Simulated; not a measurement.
# AlH3O (triplet): one geometry, many settings

What do other methods and options give for AlH3O (triplet) at this geometry, and how long do they take?

The runs use an electronic-structure code, Gaussian basis; the settings change from run to run.

30 further runs of the same task are left out: 11 for a known fault of the program, 7 that didn't finish, 12 set aside as unsound or not needed.

## Step 1: The system

The geometry is a PBE0/def2-TZVP stationary point (not a proven minimum).

5 atoms, charge 0, spin multiplicity 3.

Atoms are counted from 1 here; the program's logs count them from 0.

Bond lengths: Al1–O2 1.705 Å, Al1–H3 1.840 Å, Al1–H4 1.840 Å, O2–H5 0.954 Å. Angles: O2–Al1–H3 78.2°, O2–Al1–H4 78.2°, H3–Al1–H4 156.4°, Al1–O2–H5 180.0°.

## Step 2: CCSD on UHF/6-31G

The input, in.yaml:

```yaml
crystal:
  periodic: [false, false, false]
  atoms:
    - {symbol: Al, position_ang: [0.000000, 0.000000, 0.667829]}
    - {symbol: O, position_ang: [0.000000, 0.000000, -1.037569]}
    - {symbol: H, position_ang: [0.000000, 1.801583, 0.292106]}
    - {symbol: H, position_ang: [0.000000, -1.801583, 0.292106]}
    - {symbol: H, position_ang: [0.000000, 0.000000, -1.991619]}
basis:
  gaussian: {orbitals: 6-31G}
magnetization: {spin_polarized: true, initial_magnetization: 2}
correlation: {method: ccsd, electrons: valence}
accuracy: high
scf: {lower_state_search: full}
```

Command:

```bash
$ dft run in.yaml --threads 1 --pin off --events-out ev --progress --plain --max-ram 2393MiB
```

Standard output, shortened:

```text
Functional definition: HF
  name "HF"
  cite "Fock, Z. Phys. 61, 126 (1930) doi:10.1007/BF01340294"
  parent pbe
[...]
613 factors; integrals over basis functions are off by at most 3.1e-9 eV
[...]
mean field -8662.01105578 eV, -318.3230349780 hartree, gradient 1.4e-8 eV, S^2 2.042434; 19 other end points of the search recorded, 0 dependent functions left out
determinant -8662.01105578 eV, -318.3230349780 hartree, with singles and doubles -8666.90086110 eV, -318.5027320089 hartree
determinant -8660.14099750 eV, -318.2543116038 hartree, with singles and doubles -8664.96391849 eV, -318.4315506812 hartree
determinant -8659.88937034 eV, -318.2450644762 hartree, with singles and doubles -8663.78137880 eV, -318.3880931490 hartree
determinant -8659.73094807 eV, -318.2392425650 hartree, with singles and doubles -8664.76723210 eV, -318.4243225897 hartree
determinant -8659.27920926 eV, -318.2226414699 hartree, with singles and doubles -8663.45660577 eV, -318.3761579604 hartree
6 core orbitals not correlated: weight in the atoms' cores, before any rotation towards them, 1.000 or more for the frozen orbitals, at most 0.000 for the correlated occupied ones
reference -8662.01105578 eV, -318.3230349780 hartree; 7, 5 occupied and 15, 17 virtual orbitals, 613 factors
second order -4.40291097 eV of doubles, -0.00000000 eV of singles
cycle   1  -4.89059124 eV  change   -7.9e-4 eV  update   2.3e-3
[...]
cycle  21  -4.89256640 eV  change   8.4e-10 eV  update  6.0e-10
Total energy: -8666.90362218 eV, -318.5028334770 hartree
```

Wall time 2.4 s (1 thread of Arm Neoverse V1, shared host).

From the report: ⟨S²⟩ of the determinant 2.042 (pure triplet: 2.00); correlation -4.8926 eV; T1 0.025; largest double amplitude 0.10.

## Step 3: BCCD(T)/6-31G*

in.yaml: that of step 2 with these lines changed.

```diff
@@ -9,6 +9,6 @@
 basis:
-  gaussian: {orbitals: 6-31G}
-magnetization: {spin_polarized: true, initial_magnetization: 2}
-correlation: {method: ccsd, electrons: valence}
-accuracy: high
-scf: {lower_state_search: full}
+  gaussian: {orbitals: "6-31G*"}
+magnetization: {spin_polarized: false, initial_magnetization: 2}
+hamiltonian: {xc: {name: PBE}}
+correlation: {method: bccd_t, electrons: outside_noble_gas}
+scf: {lower_state_search: light}
```

The command is unchanged.

Standard output, shortened:

```text
Functional definition: PBE
  name "PBE"
  cite "Perdew, Burke & Ernzerhof, Phys. Rev. Lett. 77, 3865 (1996) doi:10.1103/PhysRevLett.77.3865"
  parent pbe
[...]
388 factors; integrals over basis functions are off by at most 7.4e-4 eV
[...]
mean field -8682.34334568 eV, -319.0702328501 hartree, gradient 3.3e-6 eV, S^2 2.000000; 4 other end points of the search recorded, 0 dependent functions left out
[...]
6 core orbitals not correlated: weight in the atoms' cores, before any rotation towards them, 1.000 or more for the frozen orbitals, at most 0.000 for the correlated occupied ones
reference -8661.92167642 eV, -318.3197503469 hartree; 7, 5 occupied and 27, 29 virtual orbitals, 388 factors
second order -7.05711664 eV of doubles, -0.50151337 eV of singles
cycle   1  -7.45576258 eV  change    7.3e-2 eV  update   9.8e-2
[...]
cycle  12  -7.81291405 eV  change   -6.7e-7 eV  update   1.3e-5
perturbative correction -0.19627487 eV, -0.0072129683 hartree
WARN: these amplitudes may be one of several solutions (largest doubles amplitude 0.10, level shift 0.13 eV)
Total energy: -8669.93086533 eV, -318.6140826108 hartree
```

It took 4.4 s on 1 thread of Arm Neoverse V1, shared host.

From the report: correlation -8.0092 eV; largest double amplitude 0.10. The report flags that the cluster equations may have other roots.

## Step 4: CCSD on ROHF/STO-3G

in.yaml: that of step 3 with these lines changed.

```diff
@@ -9,6 +9,5 @@
 basis:
-  gaussian: {orbitals: "6-31G*"}
+  gaussian: {orbitals: STO-3G}
 magnetization: {spin_polarized: false, initial_magnetization: 2}
-hamiltonian: {xc: {name: PBE}}
-correlation: {method: bccd_t, electrons: outside_noble_gas}
-scf: {lower_state_search: light}
+correlation: {method: ccsd, electrons: outside_noble_gas}
+output: {forces: true}
```

Same command.

Standard output, shortened:

```text
Functional definition: HF
  name "HF"
  cite "Fock, Z. Phys. 61, 126 (1930) doi:10.1007/BF01340294"
  parent pbe
[...]
206 factors; integrals over basis functions are off by at most 4.4e-5 eV
[...]
mean field -8553.47910393 eV, -314.3345593131 hartree, gradient 3.2e-6 eV, S^2 2.000000; 7 other end points of the search recorded, 0 dependent functions left out
determinant -8553.47910393 eV, -314.3345593131 hartree, with singles and doubles -8556.26606412 eV, -314.4369782109 hartree
determinant -8552.08270968 eV, -314.2832427709 hartree, with singles and doubles -8554.21801968 eV, -314.3617139662 hartree
determinant -8550.48137213 eV, -314.2243947012 hartree, with singles and doubles -8553.40522446 eV, -314.3318442927 hartree
determinant -8550.14256499 eV, -314.2119437687 hartree, with singles and doubles -8553.09452482 eV, -314.3204262914 hartree
6 core orbitals not correlated: weight in the atoms' cores, before any rotation towards them, 0.999 or more for the frozen orbitals, at most 0.000 for the correlated occupied ones
reference -8553.47910393 eV, -314.3345593131 hartree; 7, 5 occupied and 4, 6 virtual orbitals, 206 factors
second order -1.63733541 eV of doubles, -0.21672383 eV of singles
cycle   1  -2.78594462 eV  change    1.0e-3 eV  update   1.2e-3
[...]
cycle   9  -2.78422620 eV  change   -3.2e-7 eV  update   7.5e-7
[...]
Total energy: -8556.26333013 eV, -314.4368777386 hartree
Atom 0 at     0.000000     0.000000     0.667829 Å, force    -0.000000     0.000000     0.259514 eV/Å
Atom 1 at     0.000000     0.000000    -1.037569 Å, force    -0.000000    -0.000000     3.735634 eV/Å
Atom 2 at     0.000000     1.801583     0.292106 Å, force    -0.000000    -0.865931    -0.164661 eV/Å
Atom 3 at     0.000000    -1.801583     0.292106 Å, force     0.000000     0.865931    -0.164661 eV/Å
Atom 4 at     0.000000     0.000000    -1.991619 Å, force    -0.000000    -0.000000    -3.665825 eV/Å
Dipole moment:     0.000000     0.000000    -0.301096 e Å
```

Run time: 0.51 s. Hardware: 1 thread of Arm Neoverse V1, shared host.

From the report: correlation -2.7842 eV; T1 0.049; largest double amplitude 0.09.

## Step 5: HF/cc-pVDZ

in.yaml: that of step 4 with these lines changed.

```diff
@@ -9,5 +9,5 @@
 basis:
-  gaussian: {orbitals: STO-3G}
+  gaussian: {orbitals: cc-pVDZ, point_charges: [{charge: -1.00, position_ang: [4.057, -0.517, -0.805]}]}
 magnetization: {spin_polarized: false, initial_magnetization: 2}
-correlation: {method: ccsd, electrons: outside_noble_gas}
-output: {forces: true}
+hamiltonian: {xc: hf}
+output: {orbitals: {seedname: orbitals}}
```

The command is unchanged.

Standard output:

```text
Functional definition: HF
  name "HF"
  cite "Fock, Z. Phys. 61, 126 (1930) doi:10.1007/BF01340294"
  parent pbe
  exchange = exact_x
  correlation = 0
437 factors; integrals over basis functions are off by at most 1.4e-3 eV
mean field evaluation 1: about -8660.8962 eV, gradient 3.3e1 eV
mean field evaluation 2: about -8660.9325 eV, gradient 3.3e1 eV
mean field evaluation 4: about -8663.2849 eV, gradient 2.9e0 eV
mean field evaluation 8: about -8663.3388 eV, gradient 7.7e-1 eV
mean field evaluation 16: about -8663.3968 eV, gradient 9.0e-5 eV
mean field evaluation 32: about -8663.3495 eV, gradient 5.3e-1 eV
mean field evaluation 64: about -8663.3697 eV, gradient 2.5e-1 eV
mean field evaluation 96: about -8663.3956 eV, gradient 2.2e-1 eV
mean field -8663.39681655 eV, -318.3739607469 hartree, gradient 1.5e-5 eV, S^2 2.000000; 0 other end points of the search recorded, 0 dependent functions left out
reference -8663.39681655 eV, -318.3739607469 hartree; 13, 11 occupied and 34, 36 virtual orbitals, 437 factors
Total energy: -8663.39681655 eV, -318.3739607469 hartree
```

Wall time 0.51 s (1 thread of Arm Neoverse V1, shared host).

## Step 6: MP2 on UHF/def2-mTZVP

in.yaml: that of step 5 with these lines changed.

```diff
@@ -9,5 +9,4 @@
 basis:
-  gaussian: {orbitals: cc-pVDZ, point_charges: [{charge: -1.00, position_ang: [4.057, -0.517, -0.805]}]}
-magnetization: {spin_polarized: false, initial_magnetization: 2}
-hamiltonian: {xc: hf}
-output: {orbitals: {seedname: orbitals}}
+  gaussian: {orbitals: def2-mTZVP}
+magnetization: {spin_polarized: true, initial_magnetization: 2}
+correlation: {method: mp2, electrons: outside_noble_gas}
```

Launched as before.

Standard output, shortened:

```text
Functional definition: HF
  name "HF"
  cite "Fock, Z. Phys. 61, 126 (1930) doi:10.1007/BF01340294"
  parent pbe
[...]
513 factors; integrals over basis functions are off by at most 1.1e-3 eV
[...]
mean field -8664.34119563 eV, -318.4086660380 hartree, gradient 1.5e-6 eV, S^2 2.054437; 10 other end points of the search recorded, 0 dependent functions left out
6 core orbitals not correlated: weight in the atoms' cores, before any rotation towards them, 1.000 or more for the frozen orbitals, at most 0.000 for the correlated occupied ones
reference -8664.34119563 eV, -318.4086660380 hartree; 7, 5 occupied and 42, 44 virtual orbitals, 513 factors
second order -7.12274807 eV of doubles, -0.00000000 eV of singles
Total energy: -8671.46394370 eV, -318.6704222018 hartree
```

It took 1.2 s on 1 thread of Arm Neoverse V1, shared host.

From the report: ⟨S²⟩ of the determinant 2.054 (pure triplet: 2.00).

## Step 7: BCCD(T) on UHF/cc-pVDZ

in.yaml: that of step 6 with these lines changed.

```diff
@@ -9,4 +9,5 @@
 basis:
-  gaussian: {orbitals: def2-mTZVP}
+  gaussian: {orbitals: cc-pVDZ}
 magnetization: {spin_polarized: true, initial_magnetization: 2}
-correlation: {method: mp2, electrons: outside_noble_gas}
+correlation: {method: bccd_t, electrons: outside_noble_gas}
+scf: {lower_state_search: off}
```

Launched as before.

Standard output, shortened:

```text
Functional definition: HF
  name "HF"
  cite "Fock, Z. Phys. 61, 126 (1930) doi:10.1007/BF01340294"
  parent pbe
[...]
437 factors; integrals over basis functions are off by at most 1.4e-3 eV
[...]
mean field -8663.55887999 eV, -318.3799164685 hartree, gradient 1.5e-6 eV, S^2 2.052682; 0 other end points of the search recorded, 0 dependent functions left out
6 core orbitals not correlated: weight in the atoms' cores, before any rotation towards them, 1.000 or more for the frozen orbitals, at most 0.000 for the correlated occupied ones
reference -8663.55887999 eV, -318.3799164685 hartree; 7, 5 occupied and 34, 36 virtual orbitals, 437 factors
second order -6.94907311 eV of doubles, -0.00000000 eV of singles
cycle   1  -7.17805885 eV  change   -2.3e-1 eV  update   9.1e-2
[...]
cycle  13  -7.54636888 eV  change   -1.1e-5 eV  update   1.2e-5
perturbative correction -0.23855127 eV, -0.0087665975 hartree
Total energy: -8671.34380014 eV, -318.6660070073 hartree
Checks for a lower state left out: stability, starts, cluster_reference, orbital_swaps, neighbouring_geometries, increment
```

Run time: 1.4 s. Hardware: 1 thread of Arm Neoverse V1, shared host.

From the report: ⟨S²⟩ of the determinant 2.053 (pure triplet: 2.00); correlation -7.7849 eV; largest double amplitude 0.10.

## Step 8: CASSCF(2,9)/cc-pVDZ

in.yaml: that of step 7 with these lines changed.

```diff
@@ -10,4 +10,4 @@
   gaussian: {orbitals: cc-pVDZ}
-magnetization: {spin_polarized: true, initial_magnetization: 2}
-correlation: {method: bccd_t, electrons: outside_noble_gas}
-scf: {lower_state_search: off}
+magnetization: {spin_polarized: false, initial_magnetization: 2}
+correlation: {active_space: {window: {electrons: 2, orbitals: 9}}}
+output: {forces: true}
```

Same command.

Standard output, shortened:

```text
Functional definition: HF
  name "HF"
  cite "Fock, Z. Phys. 61, 126 (1930) doi:10.1007/BF01340294"
  parent pbe
[...]
437 factors; integrals over basis functions are off by at most 1.4e-3 eV
[...]
mean field -8663.23885157 eV, -318.3681556408 hartree, gradient 1.8e-6 eV, S^2 2.000000; 6 other end points of the search recorded, 0 dependent functions left out
reference -8663.23885157 eV, -318.3681556408 hartree; 13, 11 occupied and 34, 36 virtual orbitals, 437 factors
state -8663.26121473 eV, -318.3689774720 hartree
[...]
Total energy: -8663.26121473 eV, -318.3689774720 hartree
Atom 0 at     0.000000     0.000000     0.667829 Å, force     0.000000    -0.000000     0.190334 eV/Å
Atom 1 at     0.000000     0.000000    -1.037569 Å, force    -0.000000    -0.000000    -1.093790 eV/Å
Atom 2 at     0.000000     1.801583     0.292106 Å, force    -0.000000     0.896929    -0.025028 eV/Å
Atom 3 at     0.000000    -1.801583     0.292106 Å, force    -0.000000    -0.896929    -0.025028 eV/Å
Atom 4 at     0.000000     0.000000    -1.991619 Å, force     0.000000     0.000000     0.953511 eV/Å
Dipole moment:    -0.000000     0.000000    -0.292189 e Å
```

Wall time 5 s (1 thread of Arm Neoverse V1, shared host).

From the report: 81 determinants; active occupations 1.00, 1.00, 0.00, 0.00, 0.00, 0.00, 0.00, 0.00, 0.00.

## Step 9: CCSD(T) on ROHF/6-31++G**

in.yaml: that of step 8 with these lines changed.

```diff
@@ -9,5 +9,4 @@
 basis:
-  gaussian: {orbitals: cc-pVDZ}
+  gaussian: {orbitals: "6-31++G**"}
 magnetization: {spin_polarized: false, initial_magnetization: 2}
-correlation: {active_space: {window: {electrons: 2, orbitals: 9}}}
-output: {forces: true}
+correlation: {method: ccsd_t, electrons: outside_noble_gas, diis_vectors: 4}
```

The command is unchanged.

Standard output, shortened:

```text
Functional definition: HF
  name "HF"
  cite "Fock, Z. Phys. 61, 126 (1930) doi:10.1007/BF01340294"
  parent pbe
[...]
513 factors; integrals over basis functions are off by at most 1.6e-3 eV
[...]
mean field -8663.01922815 eV, -318.3600846293 hartree, gradient 5.1e-6 eV, S^2 2.000000; 9 other end points of the search recorded, 0 dependent functions left out
[...]
determinant -8663.01922815 eV, -318.3600846293 hartree, with singles and doubles -8670.81432599 eV, -318.6465491911 hartree
determinant -8661.04753552 eV, -318.2876262616 hartree, with singles and doubles -8668.78726659 eV, -318.5720561321 hartree
determinant -8660.93207538 eV, -318.2833831796 hartree, with singles and doubles -8667.52574049 eV, -318.5256959029 hartree
determinant -8660.82412587 eV, -318.2794161082 hartree, with singles and doubles -8668.76288857 eV, -318.5711602563 hartree
determinant -8659.97380580 eV, -318.2481674222 hartree, with singles and doubles -8666.91933967 eV, -318.5034110840 hartree
6 core orbitals not correlated: weight in the atoms' cores, before any rotation towards them, 1.000 or more for the frozen orbitals, at most 0.000 for the correlated occupied ones
reference -8663.01922815 eV, -318.3600846293 hartree; 7, 5 occupied and 47, 49 virtual orbitals, 513 factors
second order -7.04708474 eV of doubles, -0.15942664 eV of singles
cycle   1  -7.76139524 eV  change   -2.6e-1 eV  update   2.5e-2
[...]
cycle  11  -7.79493412 eV  change   -4.0e-6 eV  update   1.4e-5
perturbative correction -0.22462589 eV, -0.0082548491 hartree
Total energy: -8671.03878816 eV, -318.6547980236 hartree
```

Run time: 6.5 s. Hardware: 1 thread of Arm Neoverse V1, shared host.

From the report: correlation -8.0196 eV; T1 0.047; largest double amplitude 0.09.

## Step 10: BCCD(T) on ROHF/6-31G

in.yaml: that of step 9 with these lines changed.

```diff
@@ -9,4 +9,5 @@
 basis:
-  gaussian: {orbitals: "6-31++G**"}
+  gaussian: {orbitals: 6-31G, point_charges: [{charge: 1.00, position_ang: [4.013, 0.377, -0.227]}]}
 magnetization: {spin_polarized: false, initial_magnetization: 2}
-correlation: {method: ccsd_t, electrons: outside_noble_gas, diis_vectors: 4}
+correlation: {method: bccd_t, electrons: outside_noble_gas}
+output: {forces: true}
```

The command is unchanged.

Standard output, shortened:

```text
Functional definition: HF
  name "HF"
  cite "Fock, Z. Phys. 61, 126 (1930) doi:10.1007/BF01340294"
  parent pbe
[...]
311 factors; integrals over basis functions are off by at most 2.9e-4 eV
[...]
mean field -8661.81102514 eV, -318.3156839876 hartree, gradient 1.6e-6 eV, S^2 2.000000; 4 other end points of the search recorded, 0 dependent functions left out
[...]
6 core orbitals not correlated: weight in the atoms' cores, before any rotation towards them, 1.000 or more for the frozen orbitals, at most 0.000 for the correlated occupied ones
reference -8661.81102514 eV, -318.3156839876 hartree; 7, 5 occupied and 15, 17 virtual orbitals, 311 factors
second order -4.44182591 eV of doubles, -0.13491181 eV of singles
cycle   1  -4.72254712 eV  change   -1.4e-1 eV  update   1.1e-1
[...]
cycle  21  -5.12223843 eV  change    5.3e-7 eV  update   5.2e-7
perturbative correction -0.13670466 eV, -0.0050238038 hartree
[...]
Total energy: -8667.06996824 eV, -318.5089465816 hartree
Atom 0 at     0.000000     0.000000     0.667829 Å, force     0.145065     0.073147     1.392588 eV/Å
Atom 1 at     0.000000     0.000000    -1.037569 Å, force     0.569981     0.017807    -0.395462 eV/Å
Atom 2 at     0.000000     1.801583     0.292106 Å, force    -0.113494     0.719885    -0.170197 eV/Å
Atom 3 at     0.000000    -1.801583     0.292106 Å, force    -0.130605    -0.768297    -0.214356 eV/Å
Atom 4 at     0.000000     0.000000    -1.991619 Å, force    -0.377988    -0.041491    -0.664428 eV/Å
Dipole moment:    -0.337385    -0.046475    -0.312018 e Å
```

Wall time 1.8 s (1 thread of Arm Neoverse V1, shared host).

From the report: correlation -5.2589 eV; largest double amplitude 0.10.

## Step 11: The runs in one table

Where basis and cores are those of an earlier UCCSDT(Q)/cc-pVDZ run (-8671.3982 eV), and the state is the same kind, the miss against it is given. † marks a result that the program doubts.

```csv
level,correlated,functions,energy (eV),from UCCSDT(Q) (meV),time
CCSD on UHF/6-31G,valence,28,-8666.9036,,2.4 s
BCCD(T)/6-31G* (on PBE orbitals) †,outside noble gas,40,-8669.9309,,4.4 s
CCSD on ROHF/STO-3G,outside noble gas,17,-8556.2633,,0.51 s
HF/cc-pVDZ (beside a point charge),,47,-8663.3968,,0.51 s
MP2 on UHF/def2-mTZVP,outside noble gas,55,-8671.4639,,1.2 s
BCCD(T) on UHF/cc-pVDZ,outside noble gas,47,-8671.3438,54.4,1.4 s
"CASSCF(2,9)/cc-pVDZ",,47,-8663.2612,8137.0,5 s
CCSD(T) on ROHF/6-31++G**,outside noble gas,60,-8671.0388,,6.5 s
BCCD(T) on ROHF/6-31G (beside a point charge),outside noble gas,28,-8667.0700,,1.8 s
```

## Step 12: Summary of results

```
quantity                             value
    runs                                 9
quickest       CCSD on ROHF/STO-3G, 0.51 s
 slowest  CCSD(T) on ROHF/6-31++G**, 6.5 s
```

**Reading.** Total energies in different bases, with other cores or another treatment of relativity can't be set against each other. CCSD(T) on ROHF/6-31++G** took 13 times as long as CCSD on ROHF/STO-3G; the jobs differ in more than the method. Hartree-Fock, CASSCF and CASCI lack dynamic correlation by design.
